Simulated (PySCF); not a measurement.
How well do the runs reproduce experiment for β–propiolactone?

**The experiment to reproduce.**

NIST CCCBDB Release 22 (SRD 101), experimental dipoles lists, for the gas: dipole moment (microwave Stark effect) 4.18 D.

The results are set against them at the end.

Β–propiolactone, C3H4O2.
Numbering: `[O:1]=[C:2]1[CH2:3][CH2:4][O:5]1` (hydrogens: H6, H7 on C3; H8, H9 on C4)

Geometry (PBE0-D3(BJ)/def2-TZVP, Å), atoms numbered from 1 in this order:
```xyz
9
C3H4O2 angstrom
O      2.044   -0.292   -1.127
C      0.990   -0.263   -0.591
C      0.152    0.728    0.199
C     -0.844   -0.426    0.259
O      0.066   -1.263   -0.508
H      0.603    1.034    1.142
H     -0.149    1.605   -0.371
H     -1.780   -0.283   -0.280
H     -1.025   -0.857    1.243
```

The PySCF runs (gas phase, on this PBE0-D3(BJ)/def2-TZVP geometry; no spin–orbit coupling):

```json
{"level": "PBE0-D3(BJ)/def2-TZVP, grid level 2", "job": "geometry optimisation from a GFN2-xTB start shaken at random", "basis functions": "179", "wall time": "1.9 min"}
{"level": "PBE0/pcSseg-2", "job": "shieldings, ring-centre shieldings, charges and field gradients, density and orbital grids written", "basis functions": "236", "wall time": "33 s"}
{"level": "CAM-B3LYP/aug-cc-pVTZ", "job": "10 singlets by full TDDFT, 4 Tamm–Dancoff triplets, polarisability", "basis functions": "322", "wall time": "52 s"}
{"level": "PBE0/aug-cc-pVTZ", "job": "10 singlets by full TDDFT, 4 Tamm–Dancoff triplets, polarisability, dynamic polarisability, density and orbital grids written", "basis functions": "322", "wall time": "53 s"}
{"level": "wB97X-D/aug-cc-pVTZ", "job": "10 singlets by full TDDFT, 4 Tamm–Dancoff triplets, polarisability, ΔSCF ions", "basis functions": "322", "wall time": "2.3 min"}
```

Hardware: one thread of an Intel Xeon Platinum 8259CL at 2.50 GHz, shared host.

## Comparison

**Dipole moment.** Measured: 4.18 D (NIST CCCBDB Release 22 (SRD 101), experimental dipoles).

```tsv
level	computed (D)	computed − measured (D)	% (from the printed values)
PBE0-D3(BJ)/def2-TZVP	4.22	+0.04	+1
PBE0/pcSseg-2	4.31	+0.13	+3
CAM-B3LYP/aug-cc-pVTZ	4.39	+0.21	+5
PBE0/aug-cc-pVTZ	4.26	+0.08	+2
wB97X-D/aug-cc-pVTZ	4.31	+0.13	+3
```

Closest is PBE0-D3(BJ)/def2-TZVP (+0.04 D), furthest CAM-B3LYP/aug-cc-pVTZ (+0.21 D); one molecule doesn't rank methods. All 5 levels lie above the measurement. The computed dipoles belong to one fixed geometry; measured ones are averaged over vibrations unless marked μe. Magnitudes are compared, not signs.

The geometry is computed, not the measured one. Where a level misses, the cause wasn't examined.
